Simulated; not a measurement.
# BH4 (doublet): one geometry, many settings at distance H1–H2 along a hydrogen transfer = 1.068 Å

Aim: run BH4 (doublet) at one geometry under a spread of methods and options, and see what each costs and gives.

Method: the settings change from run to run; program: unnamed code, Gaussian basis.

5 further runs of the same task are left out: 5 that didn't finish.

### 1 The system

The geometry derives from fragments relaxed apart (PBE0/def2-TZVP) and kept rigid, so it is no stationary point. A hydrogen atom is moved between rigid fragments.

5 atoms, charge 0, spin multiplicity 2.

Atoms are counted from 1 here; the program's logs count them from 0.

Bond lengths: H2–B3 1.413 Å, B3–H4 1.191 Å, B3–H5 1.191 Å. Angles: H2–B3–H4 115.3°, H2–B3–H5 115.3°, H4–B3–H5 129.4°.

### 2 MP2 on UHF/6-31G

Input file in.yaml:

```yaml
crystal:
  periodic: [false, false, false]
  atoms:
    - {symbol: H, position_ang: [-2.285707, 0.000000, 0.000000]}
    - {symbol: H, position_ang: [-1.217707, 0.000000, 0.000000]}
    - {symbol: B, position_ang: [0.195293, 0.000000, 0.000000]}
    - {symbol: H, position_ang: [0.704366, 0.000000, 1.077008]}
    - {symbol: H, position_ang: [0.704366, 0.000000, -1.077008]}
basis:
  gaussian: {orbitals: 6-31G}
magnetization: {spin_polarized: true, initial_magnetization: 1}
correlation: {method: mp2, electrons: outside_noble_gas}
output: {forces: true}
```

On the command line:

```console
> dft run in.yaml --threads 1 --pin off --events-out ev --progress --plain --max-ram 2393MiB
```

Output:

```text
Functional definition: HF
  name "HF"
  cite "Fock, Z. Phys. 61, 126 (1930) doi:10.1007/BF01340294"
  parent pbe
  exchange = exact_x
  correlation = 0
254 factors; integrals over basis functions are off by at most 4.9e-4 eV
mean field evaluation 1: about -729.4347 eV, gradient 7.9e0 eV
mean field evaluation 2: about -729.4308 eV, gradient 7.9e0 eV
mean field evaluation 4: about -730.3208 eV, gradient 1.3e0 eV
mean field evaluation 8: about -730.3635 eV, gradient 7.4e-3 eV
mean field -730.36347391 eV, -26.8403626080 hartree, gradient 9.3e-6 eV, S^2 0.778194; 0 other end points of the search recorded, 0 dependent functions left out
1 core orbitals not correlated: weight in the atoms' cores, before any rotation towards them, 1.000 or more for the frozen orbitals, at most 0.000 for the correlated occupied ones
reference -730.36347391 eV, -26.8403626080 hartree; 4, 3 occupied and 12, 13 virtual orbitals, 254 factors
second order -1.58666502 eV of doubles, -0.00000000 eV of singles
the calculation of the forces begins
Total energy: -731.95013893 eV, -26.8986714721 hartree
Atom 0 at    -2.285707     0.000000     0.000000 Å, force    -0.454165     0.000000     0.000000 eV/Å
Atom 1 at    -1.217707     0.000000     0.000000 Å, force     1.441653     0.000000    -0.000000 eV/Å
Atom 2 at     0.195293     0.000000     0.000000 Å, force    -1.507748    -0.000000    -0.000000 eV/Å
Atom 3 at     0.704366     0.000000     1.077008 Å, force     0.260130     0.000000    -0.064960 eV/Å
Atom 4 at     0.704366     0.000000    -1.077008 Å, force     0.260130    -0.000000     0.064960 eV/Å
Dipole moment:     0.204219    -0.000000    -0.000000 e Å
```

Run time: 0.18 s. Hardware: 1 thread of Arm Neoverse N1, shared host.

From the report: ⟨S²⟩ of the determinant 0.778 (pure doublet: 0.75).

### 3 HF/6-31G

in.yaml, as its differences from that of step 2:

```diff
@@ -11,3 +11,4 @@
 magnetization: {spin_polarized: true, initial_magnetization: 1}
-correlation: {method: mp2, electrons: outside_noble_gas}
-output: {forces: true}
+hamiltonian: {xc: hf}
+accuracy: high
+output: {forces: true, orbitals: {seedname: orbitals}}
```

Launched as before.

Output:

```text
Functional definition: HF
  name "HF"
  cite "Fock, Z. Phys. 61, 126 (1930) doi:10.1007/BF01340294"
  parent pbe
  exchange = exact_x
  correlation = 0
407 factors; integrals over basis functions are off by at most 3.3e-9 eV
mean field evaluation 1: about -729.4347 eV, gradient 7.9e0 eV
mean field evaluation 2: about -729.4308 eV, gradient 7.9e0 eV
mean field evaluation 4: about -730.3208 eV, gradient 1.3e0 eV
mean field evaluation 8: about -730.3635 eV, gradient 7.4e-3 eV
mean field -730.36348823 eV, -26.8403631344 hartree, gradient 2.4e-8 eV, S^2 0.778194; 0 other end points of the search recorded, 0 dependent functions left out
the calculation of the forces begins
reference -730.36348823 eV, -26.8403631344 hartree; 5, 4 occupied and 12, 13 virtual orbitals, 407 factors
Total energy: -730.36348823 eV, -26.8403631344 hartree
Atom 0 at    -2.285707     0.000000     0.000000 Å, force    -0.554661    -0.000000     0.000000 eV/Å
Atom 1 at    -1.217707     0.000000     0.000000 Å, force     1.522951     0.000000    -0.000000 eV/Å
Atom 2 at     0.195293     0.000000     0.000000 Å, force    -1.246180    -0.000000    -0.000000 eV/Å
Atom 3 at     0.704366     0.000000     1.077008 Å, force     0.138945     0.000000    -0.339117 eV/Å
Atom 4 at     0.704366     0.000000    -1.077008 Å, force     0.138945     0.000000     0.339117 eV/Å
Dipole moment:     0.206454    -0.000000    -0.000000 e Å
```

It took 0.27 s on 1 thread of Arm Neoverse N1, shared host.

From the report: ⟨S²⟩ of the determinant 0.778 (pure doublet: 0.75).

### 4 MRCISD+Q(5,5)/6-31G

in.yaml, as its differences from that of step 3:

```diff
@@ -10,5 +10,3 @@
   gaussian: {orbitals: 6-31G}
-magnetization: {spin_polarized: true, initial_magnetization: 1}
-hamiltonian: {xc: hf}
-accuracy: high
-output: {forces: true, orbitals: {seedname: orbitals}}
+magnetization: {spin_polarized: false, initial_magnetization: 1}
+correlation: {method: fic_mrcisd_q, electrons: outside_noble_gas, active_space: {window: {electrons: 5, orbitals: 5}}}
```

Launched as before.

Output:

```text
Functional definition: HF
  name "HF"
  cite "Fock, Z. Phys. 61, 126 (1930) doi:10.1007/BF01340294"
  parent pbe
  exchange = exact_x
  correlation = 0
254 factors; integrals over basis functions are off by at most 4.9e-4 eV
mean field evaluation 1: about -729.4228 eV, gradient 9.2e0 eV
mean field evaluation 2: about -729.4188 eV, gradient 9.2e0 eV
mean field evaluation 4: about -730.1182 eV, gradient 1.1e0 eV
mean field evaluation 8: about -730.1660 eV, gradient 5.6e-3 eV
mean field evaluation 16: about -728.2670 eV, gradient 1.9e-1 eV
mean field evaluation 32: about -728.2651 eV, gradient 3.1e-6 eV
mean field -730.16596499 eV, -26.8331042892 hartree, gradient 1.5e-6 eV, S^2 0.750000; 3 other end points of the search recorded, 0 dependent functions left out
reference -730.16596499 eV, -26.8331042892 hartree; 5, 4 occupied and 12, 13 virtual orbitals, 254 factors
state -731.22218121 eV, -26.8719195192 hartree
contracted CI cycle   1: correlation 0.00000000 eV, 0.0000000000 hartree, residual 8.14e0 eV
contracted CI cycle   2: correlation -1.24289402 eV, -0.0456755129 hartree, residual 1.64e0 eV
contracted CI cycle   3: correlation -1.29568812 eV, -0.0476156601 hartree, residual 4.18e-1 eV
contracted CI cycle   4: correlation -1.29949564 eV, -0.0477555840 hartree, residual 1.28e-1 eV
contracted CI cycle   5: correlation -1.29979962 eV, -0.0477667552 hartree, residual 5.03e-2 eV
contracted CI cycle   6: correlation -1.29985925 eV, -0.0477689462 hartree, residual 2.13e-2 eV
contracted CI cycle   7: correlation -1.29987017 eV, -0.0477693478 hartree, residual 8.61e-3 eV
contracted CI cycle   8: correlation -1.29987183 eV, -0.0477694087 hartree, residual 3.45e-3 eV
contracted CI cycle   9: correlation -1.29987208 eV, -0.0477694180 hartree, residual 1.42e-3 eV
contracted CI cycle  10: correlation -1.29987213 eV, -0.0477694197 hartree, residual 5.33e-4 eV
state -731.22218121 eV, -26.8719195192 hartree; corrected -732.55981117 eV, -26.9210765137 hartree
state -730.93861883 eV, -26.8614987942 hartree
contracted CI cycle   1: correlation 0.00000000 eV, 0.0000000000 hartree, residual 9.04e0 eV
contracted CI cycle   2: correlation -1.50527617 eV, -0.0553178788 hartree, residual 1.65e0 eV
contracted CI cycle   3: correlation -1.56424450 eV, -0.0574849253 hartree, residual 4.75e-1 eV
contracted CI cycle   4: correlation -1.56950825 eV, -0.0576783643 hartree, residual 1.40e-1 eV
contracted CI cycle   5: correlation -1.57002936 eV, -0.0576975148 hartree, residual 4.86e-2 eV
contracted CI cycle   6: correlation -1.57008424 eV, -0.0576995315 hartree, residual 1.70e-2 eV
contracted CI cycle   7: correlation -1.57009103 eV, -0.0576997810 hartree, residual 6.27e-3 eV
contracted CI cycle   8: correlation -1.57009196 eV, -0.0576998153 hartree, residual 2.17e-3 eV
contracted CI cycle   9: correlation -1.57009206 eV, -0.0576998188 hartree, residual 7.43e-4 eV
state -730.93861883 eV, -26.8614987942 hartree; corrected -732.56254153 eV, -26.9211768525 hartree
state -730.93861883 eV, -26.8614987942 hartree; corrected -732.56254153 eV, -26.9211768525 hartree
state -730.95436175 eV, -26.8620773356 hartree
contracted CI cycle   1: correlation 0.00000000 eV, 0.0000000000 hartree, residual 9.16e0 eV
contracted CI cycle   2: correlation -1.50508645 eV, -0.0553109067 hartree, residual 1.61e0 eV
contracted CI cycle   3: correlation -1.55622890 eV, -0.0571903571 hartree, residual 3.90e-1 eV
contracted CI cycle   4: correlation -1.55936767 eV, -0.0573057049 hartree, residual 8.39e-2 eV
contracted CI cycle   5: correlation -1.55951094 eV, -0.0573109698 hartree, residual 2.29e-2 eV
contracted CI cycle   6: correlation -1.55952159 eV, -0.0573113613 hartree, residual 6.19e-3 eV
contracted CI cycle   7: correlation -1.55952229 eV, -0.0573113869 hartree, residual 1.66e-3 eV
contracted CI cycle   8: correlation -1.55952234 eV, -0.0573113888 hartree, residual 5.12e-4 eV
state -730.95436175 eV, -26.8620773356 hartree; corrected -732.56424846 eV, -26.9212395812 hartree
state -730.95436175 eV, -26.8620773356 hartree; corrected -732.56424846 eV, -26.9212395812 hartree
the orbitals are reached from a further start. From the first start the search ends at -731.22218101 eV, -26.8719195120 hartree
WARN: the results are in doubt because another end's mean lies 0.268 eV lower, and its corrected mean 0.004 eV higher
Total energy: -732.56424846 eV, -26.9212395812 hartree
In doubt: another end's mean lies 0.268 eV lower, and its corrected mean 0.004 eV higher
```

It took 1.4 s on 1 thread of Arm Neoverse N1, shared host.

From the report: 48 determinants; active occupations 1.99, 1.97, 1.00, 0.03, 0.01. Mind the lines of doubt at the end of the log.

### 5 NEVPT2(3,6)/6-31G*

in.yaml, as its differences from that of step 4:

```diff
@@ -9,4 +9,6 @@
 basis:
-  gaussian: {orbitals: 6-31G}
+  gaussian: {orbitals: "6-31G*"}
 magnetization: {spin_polarized: false, initial_magnetization: 1}
-correlation: {method: fic_mrcisd_q, electrons: outside_noble_gas, active_space: {window: {electrons: 5, orbitals: 5}}}
+correlation: {method: sc_nevpt2, electrons: outside_noble_gas, active_space: {window: {electrons: 3, orbitals: 6}}}
+accuracy: high
+scf: {lower_state_search: full}
```

Same command.

Output:

```text
Functional definition: HF
  name "HF"
  cite "Fock, Z. Phys. 61, 126 (1930) doi:10.1007/BF01340294"
  parent pbe
  exchange = exact_x
  correlation = 0
479 factors; integrals over basis functions are off by at most 2.8e-9 eV
mean field evaluation 1: about -729.6879 eV, gradient 9.9e0 eV
mean field evaluation 2: about -729.6887 eV, gradient 9.9e0 eV
mean field evaluation 4: about -730.4399 eV, gradient 1.2e0 eV
mean field evaluation 8: about -730.4873 eV, gradient 6.9e-3 eV
mean field evaluation 16: about -728.4675 eV, gradient 1.9e-1 eV
mean field evaluation 32: about -728.4658 eV, gradient 5.1e-4 eV
mean field evaluation 64: about -730.4873 eV, gradient 2.4e-8 eV
mean field -730.48727462 eV, -26.8449122003 hartree, gradient 9.2e-8 eV, S^2 0.750000; 6 other end points of the search recorded, 0 dependent functions left out
reference -730.48727462 eV, -26.8449122003 hartree; 5, 4 occupied and 18, 19 virtual orbitals, 479 factors
state -731.39753827 eV, -26.8783637725 hartree
state -731.39753827 eV, -26.8783637725 hartree; corrected -732.95081484 eV, -26.9354456335 hartree
state -731.15716521 eV, -26.8695302254 hartree
state -731.15716521 eV, -26.8695302254 hartree; corrected -732.81735352 eV, -26.9305410205 hartree
state -731.39753827 eV, -26.8783637725 hartree; corrected -732.95081484 eV, -26.9354456335 hartree
Total energy: -732.95081484 eV, -26.9354456335 hartree
```

Run time: 1.8 s. Hardware: 1 thread of Arm Neoverse N1, shared host.

From the report: 55 determinants; active occupations 1.97, 1.00, 0.03, 0.00, 0.00, 0.00.

### 6 The runs in one table

Where basis and cores are those of an earlier FCI/6-31G run (-732.5647 eV), and the state is the same kind, the miss against it is given. † marks a result that the program doubts.

| level | correlated | functions | energy (eV) | from FCI (meV) | time |
| --- | --- | --- | --- | --- | --- |
| MP2 on UHF/6-31G | outside noble gas | 17 | -731.9501 | 614.6 | 0.18 s |
| HF/6-31G |  | 17 | -730.3635 | 2201.2 | 0.27 s |
| MRCISD+Q(5,5)/6-31G † | outside noble gas | 17 | -732.5642 | 0.5 | 1.4 s |
| NEVPT2(3,6)/6-31G* | outside noble gas | 23 | -732.9508 |  | 1.8 s |

### 7 What came out

```
quantity                      value
    runs                          4
quickest   MP2 on UHF/6-31G, 0.18 s
 slowest  NEVPT2(3,6)/6-31G*, 1.8 s
```

What this shows: Total energies in different bases, with other cores or another treatment of relativity can't be set against each other. NEVPT2(3,6)/6-31G* took 10 times as long as MP2 on UHF/6-31G; the jobs differ in more than the method. Among the correlated runs with a miss given, it spans +0 to +615 meV. Hartree-Fock, CASSCF and CASCI lack dynamic correlation by design.
